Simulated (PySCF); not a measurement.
PySCF input (BP86/def2-TZVPD):

```python
from pyscf import gto, scf, dft

mol = gto.M(
    atom='''
    Na   -0.00000000   -0.00000000   -1.70764300
    Cl    0.00000000    0.00000000    1.10494547
    ''',
    basis='def2-tzvpd',
    charge=1,
    spin=1,
    symmetry='C2v',
    verbose=4,
)

mf = dft.UKS(mol, xc='bp86').density_fit(auxbasis='def2-universal-jkfit')
mf.grids.level = 3
mf.conv_tol = 1e-9
mf.max_cycle = 100
mf.max_memory = 1500
mf.kernel()
if not mf.converged:
    mf = mf.newton()
    mf.kernel(mf.make_rdm1())
mf.analyze()
```

Output:

```
PySCF version 2.14.0

[INPUT] verbose = 4
[INPUT] num. atoms = 2
[INPUT] num. electrons = 27
[INPUT] charge = 1
[INPUT] spin (= nelec alpha-beta = 2S) = 1
[INPUT] symmetry C2v subgroup None
[INPUT] Mole.unit = angstrom
[INPUT] Symbol           X                Y                Z      unit          X                Y                Z       unit  Magmom
[INPUT]  1 Na     0.000000000000   0.000000000000  -1.707643000000 AA    0.000000000000   0.000000000000  -3.226977588531 Bohr   0.0
[INPUT]  2 Cl     0.000000000000   0.000000000000   1.104945470000 AA    0.000000000000   0.000000000000   2.088044320879 Bohr   0.0

nuclear repulsion = 35.1832980535684
point group symmetry = Coov, use subgroup C2v
symmetry origin: [ 0.00000000e+00  0.00000000e+00 -6.74902166e-10]
symmetry axis x: [1. 0. 0.]
symmetry axis y: [0. 1. 0.]
symmetry axis z: [0. 0. 1.]
num. orbitals of irrep A1 = 36
num. orbitals of irrep A2 = 7
num. orbitals of irrep B1 = 19
num. orbitals of irrep B2 = 19
number of shells = 29
number of NR pGTOs = 128
number of NR cGTOs = 81
basis = def2-tzvpd
ecp = {}

******** <class 'pyscf.df.df_jk.DFSymAdaptedUKS'> ********
method = DFSymAdaptedUKS
initial guess = minao
damping factor = 0
level_shift factor = 0
DIIS = <class 'pyscf.scf.diis.CDIIS'>
diis_start_cycle = 1
diis_space = 8
diis_damp = 0
SCF conv_tol = 1e-09
SCF conv_tol_grad = None
SCF max_cycles = 100
direct_scf = False
number electrons alpha = 14  beta = 13
XC library pyscf.dft.libxc version 7.1.2
    S. Lehtola, C. Steigemann, M. J. T. Oliveira, and M. A. L. Marques,  SoftwareX 7, 1–5 (2018)
XC functionals = bp86
    A. D. Becke,  Phys. Rev. A 38, 3098 (1988)
    J. P. Perdew,  Phys. Rev. B 33, 8822 (1986)
    J. P. Perdew,  Phys. Rev. B 34, 7406–7406 (1986)
radial grids:
    Treutler-Ahlrichs [JCP 102, 346 (1995); DOI:10.1063/1.469408] (M4) radial grids

becke partition: Becke, JCP 88, 2547 (1988); DOI:10.1063/1.454033
pruning grids: <function nwchem_prune>
grids dens level: 3
symmetrized grids: C2v
atomic radii adjust function: <function treutler_atomic_radii_adjust>
small_rho_cutoff = 0
Freeze 0 electrons in irreps []
    27 free electrons in irreps A1 A2 B1 B2
[...]
beta  HOMO (B1) = -0.48897488518025  LUMO (B2) = -0.475285010572726
  HOMO = -0.48897488518  LUMO = -0.475285010573  gap/eV = 0.37252
Extra cycle  E= -622.289479066236  delta_E= -4.09e-12  |g|= 7.58e-06  |ddm|= 1.32e-05
converged SCF energy = -622.289479066236  <S^2> = 0.75287811  2S+1 = 2.002876
**** SCF Summaries ****
Total Energy =                        -622.289479066235572
Nuclear Repulsion Energy =              35.183298053568421
One-electron Energy =                 -927.032444345448653
Two-electron Energy =                  269.559667225644660
Two-electron Coulomb Energy =          312.075770467357188
DFT Exchange-Correlation Energy =      -42.516103241712528
HOMO-LUMO gap [eV] =                     0.372520462510720
Wave-function symmetry = B2
alpha occupancy for each irrep:     A1   A2   B1   B2
                                     8    0    3    3
beta  occupancy for each irrep:     A1   A2   B1   B2
                                     8    0    3    2
**** MO energy ****
alpha MO #1 (A1 #1), energy= -100.96393129044 occ= 1
alpha MO #2 (A1 #2), energy= -38.2448060654743 occ= 1
alpha MO #3 (A1 #3), energy= -9.42459328897163 occ= 1
alpha MO #4 (B2 #1), energy= -7.2573855003659 occ= 1
alpha MO #5 (A1 #4), energy= -7.23536911443562 occ= 1
alpha MO #6 (B1 #1), energy= -7.23399117296744 occ= 1
alpha MO #7 (A1 #5), energy= -2.33818358785794 occ= 1
alpha MO #8 (B2 #2), energy= -1.31401767359943 occ= 1
alpha MO #9 (B1 #2), energy= -1.31380077957149 occ= 1
alpha MO #10 (A1 #6), energy= -1.31310832136634 occ= 1
alpha MO #11 (A1 #7), energy= -0.966653885594557 occ= 1
alpha MO #12 (B2 #3), energy= -0.556842781125075 occ= 1
alpha MO #13 (A1 #8), energy= -0.51733890722895 occ= 1
alpha MO #14 (B1 #3), energy= -0.502803771612824 occ= 1
alpha MO #15 (A1 #9), energy= -0.237251392368137 occ= 0
alpha MO #16 (B2 #4), energy= -0.151724051152403 occ= 0
alpha MO #17 (B1 #4), energy= -0.148146805351331 occ= 0
alpha MO #18 (A1 #10), energy= -0.142870322702105 occ= 0
alpha MO #19 (A1 #11), energy= -0.0922543478754796 occ= 0
alpha MO #20 (B2 #5), energy= -0.073158897218633 occ= 0
alpha MO #21 (B1 #5), energy= -0.0700491487949773 occ= 0
alpha MO #22 (A1 #12), energy= -0.0698203680072516 occ= 0
alpha MO #23 (B2 #6), energy= -0.0617208079563643 occ= 0
alpha MO #24 (B1 #6), energy= -0.0571193624078603 occ= 0
alpha MO #25 (A1 #13), energy= -0.0541527151892411 occ= 0
alpha MO #26 (A1 #14), energy= -0.0387591642289386 occ= 0
alpha MO #27 (A2 #1), energy= -0.0379521944995942 occ= 0
alpha MO #28 (B2 #7), energy= -0.027431857165098 occ= 0
alpha MO #29 (B1 #7), energy= -0.0170801866686165 occ= 0
alpha MO #30 (A1 #15), energy= -0.0138555367754307 occ= 0
alpha MO #31 (A1 #16), energy= 0.0252862387566871 occ= 0
alpha MO #32 (B2 #8), energy= 0.0403677212405444 occ= 0
alpha MO #33 (B1 #8), energy= 0.041678310764599 occ= 0
alpha MO #34 (A2 #2), energy= 0.0489347108415508 occ= 0
alpha MO #35 (A1 #17), energy= 0.0492220570258302 occ= 0
alpha MO #36 (A1 #18), energy= 0.0838368731724763 occ= 0
alpha MO #37 (B2 #9), energy= 0.126410808186728 occ= 0
alpha MO #38 (B1 #9), energy= 0.136056318483238 occ= 0
alpha MO #39 (A1 #19), energy= 0.144762333924518 occ= 0
alpha MO #40 (B2 #10), energy= 0.261365797082362 occ= 0
alpha MO #41 (B1 #10), energy= 0.282081288060015 occ= 0
alpha MO #42 (A1 #20), energy= 0.323492367465249 occ= 0
alpha MO #43 (A2 #3), energy= 0.325101952734388 occ= 0
alpha MO #44 (B2 #11), energy= 0.360635662490402 occ= 0
alpha MO #45 (B1 #11), energy= 0.385703127485737 occ= 0
alpha MO #46 (A1 #21), energy= 0.390943479094624 occ= 0
alpha MO #47 (A1 #22), energy= 0.510098124678393 occ= 0
alpha MO #48 (A1 #23), energy= 0.678833189419937 occ= 0
alpha MO #49 (A2 #4), energy= 0.768684166896589 occ= 0
alpha MO #50 (A1 #24), energy= 0.768690567820251 occ= 0
alpha MO #51 (B2 #12), energy= 0.790937000423069 occ= 0
alpha MO #52 (B1 #12), energy= 0.791793200257827 occ= 0
alpha MO #53 (A1 #25), energy= 0.817891780941732 occ= 0
alpha MO #54 (B2 #13), energy= 0.933384906200502 occ= 0
alpha MO #55 (B1 #13), energy= 0.934309786175358 occ= 0
alpha MO #56 (A1 #26), energy= 0.965172839100752 occ= 0
alpha MO #57 (A1 #27), energy= 1.56978036687757 occ= 0
alpha MO #58 (A2 #5), energy= 1.57203834578037 occ= 0
alpha MO #59 (B2 #14), energy= 1.58624062257578 occ= 0
alpha MO #60 (B1 #14), energy= 1.61777046820678 occ= 0
alpha MO #61 (A1 #28), energy= 1.65053306795983 occ= 0
alpha MO #62 (B2 #15), energy= 1.7365326904341 occ= 0
alpha MO #63 (B1 #15), energy= 1.74048259795501 occ= 0
alpha MO #64 (A1 #29), energy= 1.74369981620504 occ= 0
alpha MO #65 (A2 #6), energy= 1.75640207838761 occ= 0
alpha MO #66 (B2 #16), energy= 1.76594925456351 occ= 0
alpha MO #67 (B1 #16), energy= 1.80229664349168 occ= 0
alpha MO #68 (A1 #30), energy= 1.80331134073662 occ= 0
alpha MO #69 (B2 #17), energy= 1.9510220109533 occ= 0
alpha MO #70 (B1 #17), energy= 1.99614855359906 occ= 0
alpha MO #71 (A1 #31), energy= 2.16937556768549 occ= 0
alpha MO #72 (A1 #32), energy= 3.22600597108555 occ= 0
alpha MO #73 (A1 #33), energy= 5.28655260956524 occ= 0
alpha MO #74 (A2 #7), energy= 5.28655471584587 occ= 0
alpha MO #75 (B2 #18), energy= 5.29773365234389 occ= 0
alpha MO #76 (B1 #18), energy= 5.29794777440752 occ= 0
alpha MO #77 (A1 #34), energy= 5.31403846091229 occ= 0
alpha MO #78 (B2 #19), energy= 10.2814729698275 occ= 0
alpha MO #79 (B1 #19), energy= 10.3185826747318 occ= 0
alpha MO #80 (A1 #35), energy= 10.4474589417897 occ= 0
alpha MO #81 (A1 #36), energy= 24.2121552968192 occ= 0
beta  MO #1 (A1 #1), energy= -100.957858873537 occ= 1
beta  MO #2 (A1 #2), energy= -38.2448116601658 occ= 1
beta  MO #3 (A1 #3), energy= -9.41891811677368 occ= 1
beta  MO #4 (B2 #1), energy= -7.240696650817 occ= 1
beta  MO #5 (A1 #4), energy= -7.23183241027637 occ= 1
beta  MO #6 (B1 #1), energy= -7.23048984423198 occ= 1
beta  MO #7 (A1 #5), energy= -2.3381971318397 occ= 1
beta  MO #8 (B2 #2), energy= -1.31402143291357 occ= 1
beta  MO #9 (B1 #2), energy= -1.31381724059979 occ= 1
beta  MO #10 (A1 #6), energy= -1.31315307705544 occ= 1
beta  MO #11 (A1 #7), energy= -0.925755342771957 occ= 1
beta  MO #12 (A1 #8), energy= -0.503746448519095 occ= 1
beta  MO #13 (B1 #3), energy= -0.48897488518025 occ= 1
beta  MO #14 (B2 #3), energy= -0.475285010572726 occ= 0
beta  MO #15 (A1 #9), energy= -0.236229496620521 occ= 0
beta  MO #16 (B1 #4), energy= -0.148010751610805 occ= 0
beta  MO #17 (B2 #4), energy= -0.147963326173549 occ= 0
beta  MO #18 (A1 #10), energy= -0.139003397732001 occ= 0
beta  MO #19 (A1 #11), energy= -0.0896397295025126 occ= 0
beta  MO #20 (B1 #5), energy= -0.0699462008802261 occ= 0
beta  MO #21 (B2 #5), energy= -0.0692886621846842 occ= 0
[...]
```
